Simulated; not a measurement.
**NbCo2: computed property card**

NbCo$_{2}$:
```cif
data_Co4Nb2
_chemical_formula_sum 'Nb2 Co4'
_space_group_name_H-M_alt 'P 1'
_space_group_IT_number 1
_cell_length_a 4.79298
_cell_length_b 4.79298
_cell_length_c 4.79298
_cell_angle_alpha 60.000
_cell_angle_beta 60.000
_cell_angle_gamma 60.000
loop_
_space_group_symop_operation_xyz
  'x, y, z'
loop_
_atom_site_label
_atom_site_type_symbol
_atom_site_fract_x
_atom_site_fract_y
_atom_site_fract_z
_atom_site_occupancy
Nb1 Nb 0.00000 0.00000 0.00000 1
Nb2 Nb 0.25000 0.25000 0.25000 1
Co1 Co 0.62500 0.62500 0.62500 1
Co2 Co 0.12500 0.62500 0.62500 1
Co3 Co 0.62500 0.62500 0.12500 1
Co4 Co 0.62500 0.12500 0.62500 1
```
The run is spin-polarised; directions of the spins, atom by atom: ↑ ↑ ↑ ↑ ↑ ↑.

Space group Fd-3m (No. 227), cubic Laves (MgCu2 type); conventional cell a = b = c = 6.7783 Å, α = β = γ = 90.00°.

Method: plane-wave PAW r²SCAN. The cell and atoms are relaxed at this level. Other levels are named where they apply.

### Cell and energy

| Property | Value |
|---|---|
| Volume per atom | 12.98 Å³ |
| Density | 8.99 g/cm³ |
| Formation energy from the elements (no fitted shifts) | -0.069 eV/atom |

### Electronic structure

| Item | Value |
|---|---|
| Electronic character | metallic (no gap) |
| Density of states at the Fermi level | 0.65 states/eV per atom (mean over ±0.08 eV) |

### Magnetism

| Property | Value |
|---|---|
| Magnetic order | ferromagnetic |
| Net moment | 1.11 μB per atom |

### Mechanics

| Quantity | Result |
|---|---|
| Bulk modulus (Birch–Murnaghan fit) | 206 GPa |
| Pressure derivative B′ | 5.1 |

### Charges

| Quantity | Result |
|---|---|
| Bader charges | Nb +0.90, Co -0.45 e |

Measured values beside these (the calculation is for a static lattice, so differences also hold thermal and zero-point effects unless the basis says static lattice):

| quantity | measured | r²SCAN | basis and source |
|---|---|---|---|
| ΔH_f (eV/atom) | -0.07 | -0.07 | room temperature; 298 K; as given in Amanda Wang, Ryan Kingsbury, Matthew McDermott et al., Scientific Reports (2021), doi:10.1038/s41598-021-94550-5 |

The workflow started from a Materials Project entry (that database holds measured and hypothetical structures alike); the Crystallography Open Database files this formula in space group No. 227, but the cells were not matched. Its standing as an ambient phase is unchecked. The r²SCAN relaxation kept the symmetry of its start; whether a distortion lowers the energy is not shown. Magnetic state: ferromagnetic, chosen from 4 collinear starts compared on coarse meshes (ties went to the first, and starts can fall back to one state), not a proven ground state. Other orbital occupations within this spin state were not tried. For itinerant 3d metals, meta-GGAs of the SCAN family and hybrids are commonly reported to give too large moments. The references are the lowest solids computed at this level, not always the standard phases. Spin–orbit coupling is left out wherever it is not named.

Potentials: the later of the program's two PAW sets.
